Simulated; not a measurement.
**AlH₃ (singlet): inputs that go wrong at distance Al1–H3 = 2.889 Å**

3 inputs are run for AlH₃ (singlet) as typed; the log has to tell whether the result can be used and what must change.

Program: an electronic-structure code, Gaussian basis. Level of theory: the settings change from run to run. These are calculated values, not measurements.

21 further runs of the same task are left out: 9 for a known fault of the program, 9 that didn't finish, 3 set aside as unsound or not needed.

### 1 What is computed

The geometry derives from a PBE0/def2-TZVP stationary point (not a proven minimum). One bond is set to the value named and the two fragments are kept rigid.

4 atoms, charge 0, spin multiplicity 1.

Atoms are counted from 1 here; the program's logs count them from 0.

Bond lengths: Al1–H2 1.586 Å, Al1–H4 1.586 Å. Angles: H2–Al1–H4 120.0°.

As a file:

```
Al    0.0222   -0.0377    0.0001
H     1.6080   -0.0226    0.0000
H    -1.4459    2.4504   -0.0050
H    -0.7576   -1.4185    0.0029
```

### 2 Attempt 1

in.yaml

```yaml
crystal:
  periodic: [false, false, false]
  atoms:
    - {symbol: Al, position_ang: [0.022247, -0.037701, 0.000077]}
    - {symbol: H, position_ang: [1.608023, -0.022650, -0.000006]}
    - {symbol: H, position_ang: [-1.445935, 2.450418, -0.005006]}
    - {symbol: H, position_ang: [-0.757606, -1.418546, 0.002950]}
basis:
  gaussian: {orbitals: 6-31G}
hamiltonian: {xc: r2scan}
correlation: {active_space: {window: {electrons: 2, orbitals: 2}}}
```

Started as:

```bash
$ dft run in.yaml --threads 1 --pin off --events-out ev --progress --plain --max-ram 2393MiB
```

Output:

```text
Error: invalid value for `correlation.active_space`: it starts from restricted Hartree–Fock orbitals; set hamiltonian.xc: hf without magnetization.spin_polarized
```

Run time: 0.03 s. Hardware: 1 thread of Arm Neoverse V2, shared host.

Diagnosis: The run was refused. An active space is asked on a functional's orbitals. To mend it, start from Hartree-Fock.

### 3 Attempt 2

in.yaml

```yaml
crystal:
  periodic: [false, false, false]
  atoms:
    - {symbol: Al, position_ang: [0.022247, -0.037701, 0.000077]}
    - {symbol: H, position_ang: [1.608023, -0.022650, -0.000006]}
    - {symbol: H, position_ang: [-1.445935, 2.450418, -0.005006]}
    - {symbol: H, position_ang: [-0.757606, -1.418546, 0.002950]}
basis:
  gaussian: {orbitals: cc-pVDZ, fitting: {mean_field: def2-universal-jkfit}}
magnetization: {spin_polarized: false}
correlation: {method: ccsd_t, electrons: valence}
accuracy: high
symmetry: c1
output: {forces: true}
```

Same command.

Output:

```text
Error: YAML parse error: error: line 13 column 1: unknown field `symmetry`, expected one of crystal, accuracy, basis, kpoints, hamiltonian, magnetization, projection, total_charge, correlation, batch, efield, external_charges, scf, relax, neb, saddle, md, ramp, phonons, dielectric, real_time, elastic, magnetic_configurations, gw, evaluate, workflow, output, checkpoint, execution
  --> <input>:13:1
   |
11 | correlation: {method: ccsd_t, electrons: valence}
12 | accuracy: high
13 | symmetry: c1
   | ^ unknown field `symmetry`, expected one of crystal, accuracy, basis, kpoints, hamiltonian, magnetization, projection, total_charge, correlation, batch, efield, external_charges, scf, relax, neb, saddle, md, ramp, phonons, dielectric, real_time, elastic, magnetic_configurations, gw, evaluate, workflow, output, checkpoint, execution
14 | output: {forces: true}
   |
```

It took 0.03 s on 1 thread of Arm Neoverse V2, shared host.

**Diagnosis.** The run was refused. The input holds a key that the program doesn't read here. Fix: remove it or spell it as the reference does.

### 4 Attempt 3

in.yaml

```yaml
crystal:
  periodic: [false, false, false]
  atoms:
    - {symbol: Al, position_ang: [0.011773, -0.019951, 0.000041]}
    - {symbol: H, position_ang: [0.850966, -0.011986, -0.000003]}
    - {symbol: H, position_ang: [-0.765189, 1.296761, -0.002649]}
    - {symbol: H, position_ang: [-0.400925, -0.750695, 0.001561]}
basis:
  gaussian: {orbitals: cc-pVDZ}
magnetization: {spin_polarized: true, initial_magnetization: 0}
correlation: {method: ccsdt, electrons: outside_noble_gas}
output: {forces: true}
```

Same command.

Output, shortened:

```text
Functional definition: HF
  name "HF"
  cite "Fock, Z. Phys. 61, 126 (1930) doi:10.1007/BF01340294"
  parent pbe
[...]
590 factors; integrals over basis functions are off by at most 2.0e-7 eV
[...]
mean field -6603.43999539 eV, -242.6719438581 hartree, gradient 3.1e-6 eV, S^2 0.000000; 0 other end points of the search recorded, 0 dependent functions left out
5 core orbitals not correlated: weight in the atoms' cores, before any rotation towards them, 0.999 or more for the frozen orbitals, at most 0.001 for the correlated occupied ones
reference -6603.43999539 eV, -242.6719438581 hartree; 3, 3 occupied and 25, 25 virtual orbitals, 590 factors
second order -2.29622074 eV of doubles, -0.00000000 eV of singles
cycle   1  -2.82614834 eV  change   -5.3e-1 eV  update   5.0e-2
[...]
cycle  11  -3.05548118 eV  change    1.3e-7 eV  update   3.0e-7
[...]
Total energy: -6606.49547657 eV, -242.7842307205 hartree
Atom 0 at     0.011773    -0.019951     0.000041 Å, force   -29.679589    50.297807    -0.102749 eV/Å
Atom 1 at     0.850966    -0.011986    -0.000003 Å, force    60.296224     0.942941    -0.003908 eV/Å
Atom 2 at    -0.765189     1.296761    -0.002649 Å, force    -0.639752     1.084184    -0.002215 eV/Å
Atom 3 at    -0.400925    -0.750695     0.001561 Å, force   -29.976883   -52.324932     0.108871 eV/Å
Dipole moment:     0.083516    -0.141534     0.000289 e Å
```

Wall time 5.5 s (1 thread of Arm Neoverse V2, shared host).

Diagnosis: The run converged, which proves nothing about the input. The coordinates are scaled by the bohr-ångström factor. The shortest distance is 0.84 Å, against 1.59 Å in the geometry of step 1. Its energy belongs to another geometry. Fix: restore the coordinates in ångström.

### 5 How the runs ended

```
attempt                   level      ended                                                     cause    time
      1       CASSCF(2,2)/6-31G    refused       an active space is asked on a functional's orbitals  0.03 s
      2  CCSD(T) on RHF/cc-pVDZ    refused  the input holds a key that the program doesn't read here  0.03 s
      3    CCSDT on UHF/cc-pVDZ  converged    the coordinates are scaled by the bohr-ångström factor   5.5 s
```

2 refused, 1 converged. The input that converges on a wrong geometry or spin is the dangerous one: no error points at it, so geometry and ⟨S²⟩ have to be checked.
